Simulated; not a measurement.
## B20 (FeSi-type) FeSi

All values below come from PBEsol (plane waves, PAW).

Run with plane-wave cutoff 520 eV, 8×8×8 k mesh, no spin polarisation, scalar-relativistic PAW data made under PBE.

Cell (measured lattice):

Space group P2₁3 (No. 198); a = 4.4869 Å, b = 4.4869 Å, c = 4.4869 Å, α = 90.00°, β = 90.00°, γ = 90.00°

```tsv
atom	site	symmetry	x	y	z
Fe	4a	.3.	0.1341	0.1341	0.1341
Si	4a	.3.	0.8398	0.8398	0.8398
```

| Item | Value |
|---|---|
| elastic constant C11 | 322 GPa |
| elastic constant C12 | 109 GPa |
| elastic constant C44 | 144 GPa |
| Voigt–Reuss–Hill bulk modulus | 180 GPa |
| polycrystal shear modulus (Hill average) | 128 GPa |
| Young modulus | 309 GPa |
| Poisson ratio | 0.213 |

Measured, for comparison: elastic constant C11 317 GPa, elastic constant C12 113 GPa, elastic constant C44 125 GPa (temperature not stated, no zero-point or thermal correction; as tabulated in S\"ule et al. (2014), arXiv:1401.1310). Computed (rounded) less measured: elastic constant C11 +2 %, elastic constant C12 -4 %, elastic constant C44 +15 %. These differences hold at the measured lattice constant, not at PBEsol's own, so the close C11 doesn't show that PBEsol would match at its relaxed cell.

Note: the cell is held at the measured size, which for PBEsol is stretched: it is under an isotropic tension of about 11.8 GPa. Such a stretch as a rule lowers the stiffness well below that of the relaxed cell.

Elastic constants are with the ions relaxed.
